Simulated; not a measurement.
With LDA (plane waves, PAW), ZrCl2 in the trigonal phase (R3m; Zr on 3a, Cl on 3a, Cl on 3a) relaxes to a = 3.335 Å, c = 18.876 Å. Zr has 6 nearest neighbours from 2.55 Å (trigonal prismatic); Cl on 3a has 3 nearest neighbours from 2.55 Å (trigonal pyramidal); Cl on 3a has 3 nearest neighbours from 2.55 Å (trigonal pyramidal). Against the elements it lies at -1.80 eV/atom, with no fitted shifts.

The Kohn–Sham gap is 0.79 eV (indirect). The electron mass is 0.49, 0.71, 0.80 mₑ (principal values).

The relaxed-ion elastic constants in GPa are C11 = 149, C12 = 26.5, C13 = 12.2, C14 = 1.9, C33 = 35.8, C44 = 8.5. The elastic constants imply a Debye temperature near 288 K. Perturbation theory gives ε∞ = 12.1 (xx = yy), 4.29 (zz). Letting the ions move raises it to ε0 = 12.4 (xx = yy), 4.39 (zz). Born charges are Zr +0.87, Cl -0.44 to -0.43 e. Without the LO–TO term the highest mode at Γ lies at 44.1 meV.

Measured, for comparison: ΔH_f (eV/atom) -1.49 [room temperature; 298 K; sources disagree; as given in Amanda Wang, Ryan Kingsbury, Matthew McDermott et al., Scientific Reports (2021), doi:10.1038/s41598-021-94550-5] against -1.80. The calculation is for a static lattice.

The workflow started from a Materials Project entry (that database holds measured and hypothetical structures alike); the Crystallography Open Database files this formula in space group No. 160, but the cells were not matched. Whether it is the stable phase at ambient conditions was not checked. Symmetry was held in the LDA relaxation; its stability against distortions is not shown here. No spin polarisation was allowed. A crystal of weakly bound layers computed without a dispersion correction: the cell and the soft elastic constants depend strongly on that. The references are the lowest solids computed at this level, not always the standard phases (solids in place of the gases). Scalar-relativistic: spin–orbit coupling is off unless named, which matters more the heavier the elements.

Potentials: the later of the program's two PAW sets.
